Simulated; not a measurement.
# C₄H₁₀S: one molecule under many settings, part 2 of 2

Gaussian basis; the settings change from run to run. The steps go on from the part before.

## (7) MP2/cc-pVTZ-DK

This run has atoms shaken by 0.03 Å, finite nuclei, a point charge of 2.00 e beside it, high accuracy.

File in.yaml:

```yaml
crystal:
  periodic: [false, false, false]
  atoms:
    - {symbol: C, position_ang: [-1.822351, -0.825287, 0.396204]}
    - {symbol: S, position_ang: [-0.412730, -0.804080, 1.496846]}
    - {symbol: C, position_ang: [0.838902, 0.057127, 0.429073]}
    - {symbol: C, position_ang: [1.143612, -0.696678, -0.757239]}
    - {symbol: C, position_ang: [0.452703, 1.524699, 0.094012]}
    - {symbol: H, position_ang: [-2.193678, 0.201324, 0.128111]}
    - {symbol: H, position_ang: [-1.678825, -1.397739, -0.442581]}
    - {symbol: H, position_ang: [-2.662646, -1.290500, 1.020258]}
    - {symbol: H, position_ang: [1.686828, 0.126772, 1.075169]}
    - {symbol: H, position_ang: [2.006605, -0.171146, -1.289101]}
    - {symbol: H, position_ang: [0.285828, -0.743770, -1.510498]}
    - {symbol: H, position_ang: [1.492406, -1.739799, -0.579997]}
    - {symbol: H, position_ang: [0.163701, 2.101876, 1.025029]}
    - {symbol: H, position_ang: [1.217416, 1.945236, -0.456551]}
    - {symbol: H, position_ang: [-0.449578, 1.552778, -0.602320]}
basis:
  gaussian: {orbitals: cc-pVTZ-DK, nuclear_model: gaussian, point_charges: [{charge: 2.00, position_ang: [4.544, -0.498, 0.303]}]}
hamiltonian: {xc: {name: HF}}
correlation: {method: mp2}
accuracy: high
```

The run is started by

```bash
$ dft run in.yaml --threads 4 --pin off --events-out ev --progress --plain --max-ram 10444MiB
```

Output:

```text
Functional definition: HF
  name "HF"
  cite "Fock, Z. Phys. 61, 126 (1930) doi:10.1007/BF01340294"
  parent pbe
  exchange = exact_x
  correlation = 0
5436 factors; integrals over basis functions are off by at most 9.1e-9 eV
mean field evaluation 1: about -15126.3290 eV, gradient 3.6e1 eV
mean field evaluation 2: about -15126.6494 eV, gradient 3.6e1 eV
mean field evaluation 4: about -15130.4263 eV, gradient 5.0e0 eV
mean field evaluation 8: about -15130.5106 eV, gradient 2.5e-1 eV
mean field evaluation 16: about -15130.5110 eV, gradient 1.3e-8 eV
mean field -15130.51100634 eV, -556.0360236544 hartree, gradient 2.9e-8 eV, S^2 0.000000; 0 other end points of the search recorded, 0 dependent functions left out
9 core orbitals not correlated: weight in the atoms' cores, before any rotation towards them, 1.000 or more for the frozen orbitals, at most 0.000 for the correlated occupied ones
reference -15130.51100634 eV, -556.0360236544 hartree; 16, 16 occupied and 269, 269 virtual orbitals, 5436 factors
second order -24.43087196 eV of doubles, -0.00000000 eV of singles
Total energy: -15154.94187831 eV, -556.9338416392 hartree
Relativity: scalar
```

Run time: 20 s. Hardware: 4 threads of Intel Xeon Platinum 8559C, shared host; peak memory 2.9 GiB.

## (8) SPW92/cc-pVTZ-DK

This run has charge +1, multiplicity 2, restricted open-shell orbitals, finite nuclei, relativity set to scalar.

File in.yaml:

```yaml
crystal:
  periodic: [false, false, false]
  atoms:
    - {symbol: C, position_ang: [-1.869852, -0.795727, 0.412194]}
    - {symbol: S, position_ang: [-0.429436, -0.732355, 1.484442]}
    - {symbol: C, position_ang: [0.805720, 0.097461, 0.437705]}
    - {symbol: C, position_ang: [1.173624, -0.714567, -0.791801]}
    - {symbol: C, position_ang: [0.417378, 1.523861, 0.089919]}
    - {symbol: H, position_ang: [-2.221456, 0.199856, 0.138143]}
    - {symbol: H, position_ang: [-1.687037, -1.386675, -0.486312]}
    - {symbol: H, position_ang: [-2.652290, -1.287417, 0.991441]}
    - {symbol: H, position_ang: [1.669957, 0.124582, 1.110302]}
    - {symbol: H, position_ang: [1.999399, -0.237329, -1.328066]}
    - {symbol: H, position_ang: [0.332695, -0.782536, -1.486625]}
    - {symbol: H, position_ang: [1.475046, -1.727228, -0.520810]}
    - {symbol: H, position_ang: [0.181373, 2.098872, 0.986285]}
    - {symbol: H, position_ang: [1.236741, 2.021804, -0.437262]}
    - {symbol: H, position_ang: [-0.453460, 1.546700, -0.570157]}
basis:
  gaussian: {orbitals: cc-pVTZ-DK, nuclear_model: gaussian}
total_charge: 1
magnetization: {spin_polarized: false, initial_magnetization: 1}
hamiltonian: {xc: {name: SPW92}, pseudopotentials: {relativity: scalar}}
```

Launched as before.

Output:

```text
Functional definition: SPW92
  name "SPW92"
  cite "Dirac, Proc. Camb. Phil. Soc. 26, 376 (1930) doi:10.1017/S0305004100016108"
  cite "Slater, Phys. Rev. 81, 385 (1951) doi:10.1103/PhysRev.81.385"
  cite "Perdew & Wang, Phys. Rev. B 45, 13244 (1992) doi:10.1103/PhysRevB.45.13244"
  exchange = slater_x
  correlation = pw_c
1530 factors; their error is unknown
mean field evaluation 1: about -15059.7784 eV, gradient 1.2e2 eV
mean field evaluation 2: about -14960.6706 eV, gradient 2.1e2 eV
mean field evaluation 4: about -15090.3013 eV, gradient 3.0e1 eV
mean field evaluation 8: about -15092.6946 eV, gradient 1.9e-1 eV
mean field evaluation 16: about -15092.6612 eV, gradient 2.5e-4 eV
mean field evaluation 32: about -15091.9176 eV, gradient 3.4e0 eV
mean field evaluation 64: about -15088.2198 eV, gradient 1.2e1 eV
mean field -15092.66121114 eV, -554.6450693363 hartree, gradient 6.0e-5 eV, S^2 0.750000; 4 other end points of the search recorded, 0 dependent functions left out
reference -15092.66124897 eV, -554.6450707265 hartree; 25, 24 occupied and 269, 270 virtual orbitals, 1530 factors
Total energy: -15092.66124897 eV, -554.6450707265 hartree
Relativity: scalar
```

It took 5.5 s on 4 threads of Intel Xeon Platinum 8559C, shared host; peak memory 0.7 GiB.

## (9) PBE0/def2-SVP

Set apart from the defaults: atoms shaken by 0.08 Å.

File in.yaml:

```yaml
crystal:
  periodic: [false, false, false]
  atoms:
    - {symbol: C, position_ang: [-1.791052, -0.835069, 0.287655]}
    - {symbol: S, position_ang: [-0.332259, -0.754230, 1.508485]}
    - {symbol: C, position_ang: [0.734055, 0.149200, 0.394784]}
    - {symbol: C, position_ang: [1.195844, -0.756060, -0.869830]}
    - {symbol: C, position_ang: [0.583779, 1.481391, 0.082405]}
    - {symbol: H, position_ang: [-2.301282, 0.148019, 0.100403]}
    - {symbol: H, position_ang: [-1.596958, -1.283610, -0.431885]}
    - {symbol: H, position_ang: [-2.598547, -1.295555, 0.956361]}
    - {symbol: H, position_ang: [1.715809, 0.149178, 1.070266]}
    - {symbol: H, position_ang: [2.056191, -0.356774, -1.386563]}
    - {symbol: H, position_ang: [0.479771, -0.817806, -1.387364]}
    - {symbol: H, position_ang: [1.576394, -1.752239, -0.513269]}
    - {symbol: H, position_ang: [0.104383, 2.170060, 1.006223]}
    - {symbol: H, position_ang: [1.186147, 2.118264, -0.459712]}
    - {symbol: H, position_ang: [-0.344260, 1.601516, -0.592293]}
basis:
  gaussian: {orbitals: def2-SVP}
hamiltonian: {xc: {name: PBE0}}
```

The command is unchanged.

Output:

```text
Functional definition: PBE0
  name "PBE0"
  cite "Adamo & Barone, J. Chem. Phys. 110, 6158 (1999) doi:10.1063/1.478522"
  cite "Perdew, Burke & Ernzerhof, Phys. Rev. Lett. 77, 3865 (1996) doi:10.1103/PhysRevLett.77.3865"
  parent pbe
  parameter a = 0.25
  parameter kappa = 0.804
  parameter beta = 0.06672455060314922
  exchange = (1 - a)*pbe_x(kappa = kappa, mu = beta*pi^2/3) + a*exact_x
  correlation = pbe_c(beta = beta)
1420 factors; their error is unknown
mean field evaluation 1: about -15116.1209 eV, gradient 6.5e1 eV
mean field evaluation 2: about -15108.9246 eV, gradient 8.2e1 eV
mean field evaluation 4: about -15126.6658 eV, gradient 3.5e0 eV
mean field evaluation 8: about -15126.6893 eV, gradient 5.6e-2 eV
mean field evaluation 16: about -15126.7280 eV, gradient 3.3e-5 eV
mean field -15126.72804949 eV, -555.8970025544 hartree, gradient 3.3e-5 eV, S^2 0.000000; 0 other end points of the search recorded, 0 dependent functions left out
reference -15126.72807567 eV, -555.8970035163 hartree; 25, 25 occupied and 99, 99 virtual orbitals, 1420 factors
Total energy: -15126.72807567 eV, -555.8970035163 hartree
```

Run time: 1.1 s. Hardware: 4 threads of Intel Xeon Platinum 8559C, shared host.

## (10) rPW86-PBE/def2-TZVPP

Options: unrestricted orbitals.

File in.yaml:

```yaml
crystal:
  periodic: [false, false, false]
  atoms:
    - {symbol: C, position_ang: [-1.869852, -0.795727, 0.412194]}
    - {symbol: S, position_ang: [-0.429436, -0.732355, 1.484442]}
    - {symbol: C, position_ang: [0.805720, 0.097461, 0.437705]}
    - {symbol: C, position_ang: [1.173624, -0.714567, -0.791801]}
    - {symbol: C, position_ang: [0.417378, 1.523861, 0.089919]}
    - {symbol: H, position_ang: [-2.221456, 0.199856, 0.138143]}
    - {symbol: H, position_ang: [-1.687037, -1.386675, -0.486312]}
    - {symbol: H, position_ang: [-2.652290, -1.287417, 0.991441]}
    - {symbol: H, position_ang: [1.669957, 0.124582, 1.110302]}
    - {symbol: H, position_ang: [1.999399, -0.237329, -1.328066]}
    - {symbol: H, position_ang: [0.332695, -0.782536, -1.486625]}
    - {symbol: H, position_ang: [1.475046, -1.727228, -0.520810]}
    - {symbol: H, position_ang: [0.181373, 2.098872, 0.986285]}
    - {symbol: H, position_ang: [1.236741, 2.021804, -0.437262]}
    - {symbol: H, position_ang: [-0.453460, 1.546700, -0.570157]}
basis:
  gaussian: {orbitals: def2-TZVPP}
magnetization: {spin_polarized: true, initial_magnetization: 0}
hamiltonian: {xc: {name: rPW86-PBE}}
```

Same command.

Output:

```text
Functional definition: rPW86-PBE
  name "rPW86-PBE"
  cite "Murray, Lee & Langreth, J. Chem. Theory Comput. 5, 2754 (2009) doi:10.1021/ct900365q"
  cite "Perdew, Burke & Ernzerhof, Phys. Rev. Lett. 77, 3865 (1996) doi:10.1103/PhysRevLett.77.3865"
  parent pbe
  exchange = rpw86_x
  correlation = pbe_c
1594 factors; their error is unknown
mean field evaluation 1: about -15146.5162 eV, gradient 6.9e1 eV
mean field evaluation 2: about -15099.4507 eV, gradient 1.1e2 eV
mean field evaluation 4: about -15168.3155 eV, gradient 1.1e1 eV
mean field evaluation 8: about -15168.8221 eV, gradient 3.0e-1 eV
mean field evaluation 16: about -15168.7783 eV, gradient 5.5e-4 eV
mean field -15168.77833094 eV, -557.4423218948 hartree, gradient 4.2e-5 eV, S^2 0.000000; 0 other end points of the search recorded, 0 dependent functions left out
reference -15168.77845019 eV, -557.4423262773 hartree; 25, 25 occupied and 281, 281 virtual orbitals, 1594 factors
Total energy: -15168.77845019 eV, -557.4423262773 hartree
```

It took 8.5 s on 4 threads of Intel Xeon Platinum 8559C, shared host; peak memory 0.66 GiB.

⟨S²⟩ 0.000.

## (11) All runs side by side

```
               level  charge  multiplicity               geometry  functions  energy (eV)   time
      revPBE/cc-pVTZ       0             1                 shaken        294   -15146.094  2.6 s
     PBE0/def2-mTZVP       1             2                relaxed        128   -15130.876   15 s
       revPBE/6-31G*       0             1  relaxed, point charge         99   -15142.886  0.7 s
    PBE0-DH/def2-SVP      -1             2                relaxed        124   -15127.260   26 s
     r2SCANh/cc-pVDZ       0             1                relaxed        124   -15143.468  8.5 s
      MP2/cc-pVTZ-DK       0             1   shaken, point charge        294   -15154.942   20 s
    SPW92/cc-pVTZ-DK       1             2                relaxed        294   -15092.661  5.5 s
       PBE0/def2-SVP       0             1                 shaken        124   -15126.728  1.1 s
rPW86-PBE/def2-TZVPP       0             1                relaxed        306   -15168.778  8.5 s
```

## (12) Summary of results

The summary covers parts 1 to 2.

```
                                         quantity                   value
                                             runs                       9
                                         quickest    revPBE/6-31G*, 0.7 s
                                          slowest  PBE0-DH/def2-SVP, 26 s
spread of total energies, same state and geometry                 25.3 eV
```

In words: Run time spans a factor of 36, from revPBE/6-31G* to PBE0-DH/def2-SVP. The jobs differ in tasks and options as well as level. Total energies at one charge and spin differ by 25 eV between levels, so only differences within one level mean anything. At the PBE0-D4/def2-TZVP geometry and in the same state, the sound runs without point charges leave forces up to 0.50 eV/Å (r2SCANh/cc-pVDZ), against 2.3 eV/Å where the atoms were moved.
